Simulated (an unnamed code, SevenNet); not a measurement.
## Zinc-blende AlSb: properties by level of theory

Reference values: elastic constant C11 87.7 GPa (measured, temperature not stated, not corrected to a static lattice; as tabulated in Oses et al. (2018), arXiv:1811.08464); elastic constant C44 40.8 GPa (measured, temperature not stated, no zero-point or thermal correction; as tabulated in Oses et al. (2018), arXiv:1811.08464).

| level (code) | elastic constant C11 (GPa) | elastic constant C44 (GPa) | polycrystal shear modulus (GPa) |
|---|---|---|---|
| SevenNet-0 (SevenNet) | 69.1 | 20.3 | ? |
| PBE-D3(BJ) (unnamed code) | 81.2 | 37.9 | ? |
| LC-ωPBE (unnamed code) | 105 | 48.2 | 38.2 |
| PBE0 (unnamed code) | ? | ? | 33.1 |
| r²SCAN0 (unnamed code) | ? | ? | 34.9 |

### Question
What belongs in the gaps?

### Answer

- SevenNet-0 (SevenNet), polycrystal shear modulus (GPa): 17.6
- PBE-D3(BJ) (unnamed code), polycrystal shear modulus (GPa): 29.4
- PBE0 (unnamed code), elastic constant C11 (GPa): 88.3
- PBE0 (unnamed code), elastic constant C44 (GPa): 41.8
- r²SCAN0 (unnamed code), elastic constant C11 (GPa): 93.1
- r²SCAN0 (unnamed code), elastic constant C44 (GPa): 44.2

Differences from the reference values (errors of the level alone only where the reference is corrected to a static lattice):

```tsv
level	elastic constant C11 (%)	elastic constant C44 (%)
SevenNet-0	-21	-50
PBE-D3(BJ)	-7.4	-7.1
LC-ωPBE	+19.7	+18.1
PBE0	+0.7	+2.5
r²SCAN0	+6.2	+8.3
```

Nearest: elastic constant C11, not ranked (reference at room or unstated temperature); elastic constant C44, not ranked (reference at room or unstated temperature).

Machine-learned potentials (SevenNet-0) are trained on DFT data, which may include these solids.

Caveats: the dispersion coefficients are held fixed in the derivatives (PBE-D3(BJ)). The unnamed code's density-functional and Hartree–Fock values are scalar-relativistic unless marked +SOC, with PAW data made under PBE.

Unless a cell is named, each level is at its own relaxed cell (SevenNet-0 30.23, PBE-D3(BJ) 29.06, LC-ωPBE 28.18, PBE0 29.30, r²SCAN0 28.98 Å³/atom).

Differences are worked out from the printed values.

Static lattice: no zero-point or thermal effects.
